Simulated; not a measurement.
# C₂H₃FN+ (SMILES N=[C+]CF): one structure at several levels

The atoms stand at a structure displaced at random from a GFN2-xTB minimum. How far do the functionals agree with CCSD(T) there?

The runs use an electronic-structure code, Gaussian basis; single points in def2-TZVPP.

Cores are frozen in the correlated methods.

## 1. Starting geometry

SMILES `N=[C+]CF`, 7 atoms, charge 1, spin multiplicity 1.

Atoms are counted from 1 here; the program's logs count them from 0.

Bond lengths: N1–C2 1.089 Å, N1–H5 0.967 Å, C2–C3 1.451 Å, C3–F4 1.308 Å, C3–H6 1.286 Å, C3–H7 1.122 Å. Angles: C2–N1–H5 174.1°, N1–C2–C3 171.7°, C2–C3–F4 108.7°, C2–C3–H6 102.4°, C2–C3–H7 104.7°, F4–C3–H6 111.4°, F4–C3–H7 103.2°, H6–C3–H7 125.5°.

As a file:

```xyz
7
charge 1, multiplicity 1
N    -1.08220    1.16440   -0.39260
C    -0.36330    0.43380   -0.02360
C     0.63090   -0.58270    0.26680
F     0.62110   -1.46630   -0.69780
H    -1.64390    1.87660   -0.72730
H     0.19800   -1.08610    1.36810
H     1.61640   -0.06470    0.13070
```

## 2. CCSD(T)/def2-TZVPP

File run/in.yaml:

```yaml
crystal:
  periodic: [false, false, false]
  atoms:
    - {symbol: N, position_ang: [-1.082200, 1.164400, -0.392600]}
    - {symbol: C, position_ang: [-0.363300, 0.433800, -0.023600]}
    - {symbol: C, position_ang: [0.630900, -0.582700, 0.266800]}
    - {symbol: F, position_ang: [0.621100, -1.466300, -0.697800]}
    - {symbol: H, position_ang: [-1.643900, 1.876600, -0.727300]}
    - {symbol: H, position_ang: [0.198000, -1.086100, 1.368100]}
    - {symbol: H, position_ang: [1.616400, -0.064700, 0.130700]}
basis:
  gaussian: {orbitals: def2-TZVPP}
total_charge: 1
correlation: {method: ccsd_t}
output: {forces: true}
```

No record of the launch command was kept for these runs.

The log of the run (excerpt; [...] marks lines left out):

```text
Functional definition: HF
  name "HF"
  cite "Fock, Z. Phys. 61, 126 (1930) doi:10.1007/BF01340294"
  parent pbe
[...]
1025 factors; integrals over basis functions are off by at most 1.2e-3 eV
[...]
mean field -6289.13341397 eV, -231.1213900358 hartree, gradient 2.5e-6 eV, S^2 0.000000; 0 other end points of the search recorded, 0 dependent functions left out
4 core orbitals not correlated: weight in the atoms' cores, before any rotation towards them, 1.000 or more for the frozen orbitals, at most 0.000 for the correlated occupied ones
reference -6289.13341397 eV, -231.1213900358 hartree; 11, 11 occupied and 151, 151 virtual orbitals, 1025 factors
second order -19.97573260 eV of doubles, -0.00000000 eV of singles
cycle   1  -19.88487806 eV  change    9.1e-2 eV  update   9.6e-2
[...]
cycle  11  -20.47394268 eV  change    1.2e-5 eV  update   3.6e-6
perturbative correction -0.79995628 eV, -0.0293978512 hartree
[...]
working
Total energy: -6310.40731294 eV, -231.9031914029 hartree
Atom 0 at    -1.082200     1.164400    -0.392600 Å, force    -4.181678     4.299689    -1.869282 eV/Å
Atom 1 at    -0.363300     0.433800    -0.023600 Å, force     4.566929    -4.784735     1.861681 eV/Å
Atom 2 at     0.630900    -0.582700     0.266800 Å, force     0.173890    -0.439938     3.551389 eV/Å
Atom 3 at     0.621100    -1.466300    -0.697800 Å, force    -0.586888    -1.849105    -1.507840 eV/Å
Atom 4 at    -1.643900     1.876600    -0.727300 Å, force    -1.458410     1.563978    -0.717711 eV/Å
Atom 5 at     0.198000    -1.086100     1.368100 Å, force     2.028933     1.465230    -2.859369 eV/Å
Atom 6 at     1.616400    -0.064700     0.130700 Å, force    -0.542777    -0.255118     1.541132 eV/Å
Dipole moment:    -0.457562     0.916959     0.250786 e Å
```

It took 1.9 min on 4 threads, shared host; peak memory 2.7 GiB.

## 3. PBE0-D4/def2-TZVPP

Edit run/in.yaml of step 2 so:

```diff
@@ -13,3 +13,3 @@
 total_charge: 1
-correlation: {method: ccsd_t}
-output: {forces: true}
+hamiltonian: {xc: pbe0, dispersion: d4}
+output: {forces: true, orbitals: {seedname: orbitals}}
```

The log in run was not kept; the run's report gives a total energy of -6315.142045 eV.

Run time: 1.3 s. Hardware: 4 threads, shared host; peak memory 0.27 GiB.

## 4. wB97M-V/def2-TZVPP

Edit run/in.yaml of step 3 so:

```diff
@@ -13,3 +13,3 @@
 total_charge: 1
-hamiltonian: {xc: pbe0, dispersion: d4}
-output: {forces: true, orbitals: {seedname: orbitals}}
+hamiltonian: {xc: {name: wB97M-V}}
+output: {forces: true}
```

The log in run was not kept; the run's report gives a total energy of -6319.960392 eV.

It took 4 s on 4 threads, shared host; peak memory 0.35 GiB.

## 5. r2SCAN-D4/def2-TZVPP

Edit run/in.yaml of step 4 so:

```diff
@@ -13,3 +13,3 @@
 total_charge: 1
-hamiltonian: {xc: {name: wB97M-V}}
+hamiltonian: {xc: r2scan, dispersion: d4}
 output: {forces: true}
```

The log in run was not kept; the run's report gives a total energy of -6318.722364 eV.

It took 2.1 s on 4 threads, shared host; peak memory 0.17 GiB.

## 6. PBE-D4/def2-TZVPP

Edit run/in.yaml of step 5 so:

```diff
@@ -13,3 +13,3 @@
 total_charge: 1
-hamiltonian: {xc: r2scan, dispersion: d4}
+hamiltonian: {xc: pbe, dispersion: d4}
 output: {forces: true}
```

The log of the run (excerpt; [...] marks lines left out):

```text
Functional definition: PBE
  name "PBE"
  cite "Perdew, Burke & Ernzerhof, Phys. Rev. Lett. 77, 3865 (1996) doi:10.1103/PhysRevLett.77.3865"
[... 1 set-up line as earlier in the session ...]
[...]
848 factors; their error is unknown
[...]
mean field -6314.94867334 eV, -232.0700833192 hartree, gradient 3.4e-5 eV, S^2 0.000000; 0 other end points of the search recorded, 0 dependent functions left out
[...]
reference -6314.94870182 eV, -232.0700843660 hartree; 15, 15 occupied and 151, 151 virtual orbitals, 848 factors
Total energy: -6315.02101012 eV, -232.0727416469 hartree
Atom 0 at    -1.082200     1.164400    -0.392600 Å, force    -4.338220     4.351509    -1.929825 eV/Å
Atom 1 at    -0.363300     0.433800    -0.023600 Å, force     5.215346    -5.333544     2.226462 eV/Å
Atom 2 at     0.630900    -0.582700     0.266800 Å, force    -0.422807     0.025664     3.313406 eV/Å
Atom 3 at     0.621100    -1.466300    -0.697800 Å, force    -0.498857    -2.093633    -1.754458 eV/Å
Atom 4 at    -1.643900     1.876600    -0.727300 Å, force    -1.614334     1.788890    -0.831664 eV/Å
Atom 5 at     0.198000    -1.086100     1.368100 Å, force     1.852715     1.327084    -2.472114 eV/Å
Atom 6 at     1.616400    -0.064700     0.130700 Å, force    -0.193843    -0.065969     1.448194 eV/Å
Dipole moment:    -0.411333     0.848754     0.241927 e Å
```

Run time: 1 s. Hardware: 4 threads, shared host; peak memory 0.15 GiB.

## 7. r2SCANh-D4/def2-TZVPP

Edit run/in.yaml of step 6 so:

```diff
@@ -13,3 +13,3 @@
 total_charge: 1
-hamiltonian: {xc: pbe, dispersion: d4}
+hamiltonian: {xc: {name: r2SCANh}, dispersion: d4}
 output: {forces: true}
```

The log in run was not kept; the run's report gives a total energy of -6318.362143 eV.

Wall time 2.4 s (4 threads, shared host); peak memory 0.29 GiB.

## 8. BLYP-D4/def2-TZVPP

Edit run/in.yaml of step 7 so:

```diff
@@ -13,3 +13,3 @@
 total_charge: 1
-hamiltonian: {xc: {name: r2SCANh}, dispersion: d4}
+hamiltonian: {xc: {name: BLYP}, dispersion: d4}
 output: {forces: true}
```

The log of the run (excerpt; [...] marks lines left out):

```text
Functional definition: BLYP
  name "BLYP"
  cite "Becke, Phys. Rev. A 38, 3098 (1988) doi:10.1103/PhysRevA.38.3098"
  cite "Lee, Yang & Parr, Phys. Rev. B 37, 785 (1988) doi:10.1103/PhysRevB.37.785"
[...]
848 factors; their error is unknown
[...]
mean field -6320.70475131 eV, -232.2816152832 hartree, gradient 2.2e-5 eV, S^2 0.000000; 0 other end points of the search recorded, 0 dependent functions left out
[...]
reference -6320.70501329 eV, -232.2816249107 hartree; 15, 15 occupied and 151, 151 virtual orbitals, 848 factors
Total energy: -6320.87105073 eV, -232.2877266739 hartree
Atom 0 at    -1.082200     1.164400    -0.392600 Å, force    -4.257793     4.272093    -1.890811 eV/Å
Atom 1 at    -0.363300     0.433800    -0.023600 Å, force     4.945601    -5.058313     2.128502 eV/Å
Atom 2 at     0.630900    -0.582700     0.266800 Å, force    -0.232076     0.208261     3.551762 eV/Å
Atom 3 at     0.621100    -1.466300    -0.697800 Å, force    -0.497892    -2.360951    -2.015664 eV/Å
Atom 4 at    -1.643900     1.876600    -0.727300 Å, force    -1.587542     1.757101    -0.817250 eV/Å
Atom 5 at     0.198000    -1.086100     1.368100 Å, force     1.867761     1.297691    -2.439395 eV/Å
Atom 6 at     1.616400    -0.064700     0.130700 Å, force    -0.238059    -0.115881     1.482855 eV/Å
Dipole moment:    -0.414097     0.858153     0.245356 e Å
```

It took 1.3 s on 4 threads, shared host; peak memory 0.15 GiB.

## 9. Side by side

```
    method  RMS force component (eV/Å)  RMS error against CCSD(T) (eV/Å)  angle to CCSD(T) forces (°)
   CCSD(T)                       2.467                         reference                    reference
   PBE0-D4                       2.207                             0.327                          4.9
   wB97M-V                       2.189                             0.349                          5.2
 r2SCAN-D4                       2.341                             0.213                          4.1
    PBE-D4                       2.590                             0.316                          6.6
r2SCANh-D4                       2.225                             0.303                          4.5
   BLYP-D4                       2.552                             0.294                          6.4
```

Energy less the free neutral atoms in their ground states at the same level (atoms from separate runs):

Differences are taken before rounding.

```csv
method,rung,energy less atoms (kJ/mol),from CCSD(T) (kJ/mol)
PBE-D4,GGA,-2049.7,-210.0
BLYP-D4,GGA,-1973.6,-133.9
r2SCAN-D4,meta-GGA,-1928.4,-88.7
PBE0-D4,hybrid,-1951.7,-111.9
r2SCANh-D4,hybrid,-1898.4,-58.7
wB97M-V,range-separated hybrid,-1946.2,-106.5
Hartree-Fock,wavefunction,-1109.2,+730.5
MP2,wavefunction,-1921.0,-81.3
CCSD,wavefunction,-1788.1,+51.6
CCSD(T),wavefunction,-1839.7,0
```

Cost and force error (times from a shared host):

| method | time | RMS force error (eV/Å) |
| --- | --- | --- |
| CCSD(T) | 1.9 min | 0 |
| PBE0-D4 | 1.3 s | 0.327 |
| wB97M-V | 4 s | 0.349 |
| r2SCAN-D4 | 2.1 s | 0.213 |
| PBE-D4 | 1 s | 0.316 |
| r2SCANh-D4 | 2.4 s | 0.303 |
| BLYP-D4 | 1.3 s | 0.294 |

## 10. What came out

| quantity | value |
| --- | --- |
| energy less free atoms, CCSD(T)/def2-TZVPP | -1839.7 kJ/mol |
| RMS force component | 2.189 to 2.590 eV/Å over the methods |
| RMS force error | PBE0-D4 0.327, wB97M-V 0.349, r2SCAN-D4 0.213, PBE-D4 0.316, r2SCANh-D4 0.303, BLYP-D4 0.294 eV/Å |
| HOMO and LUMO, PBE0-D4 | -16.06 and -7.47 eV |
| T1 diagnostic | 0.012 |

**Reading.** Against CCSD(T) the functionals' energies less atoms differ by -210.0 to -58.7 kJ/mol, PBE-D4 by -210.0 kJ/mol. The reference is not at the basis limit: in triple zeta CCSD(T) underbinds, which counts against methods that bind more; the gaps are no ranking. The forces of r2SCAN-D4 come nearest to CCSD(T), those of wB97M-V are farthest. Frozen-core CCSD(T) forces in triple zeta carry basis errors of their own, and this is one geometry, so small gaps rank nothing.
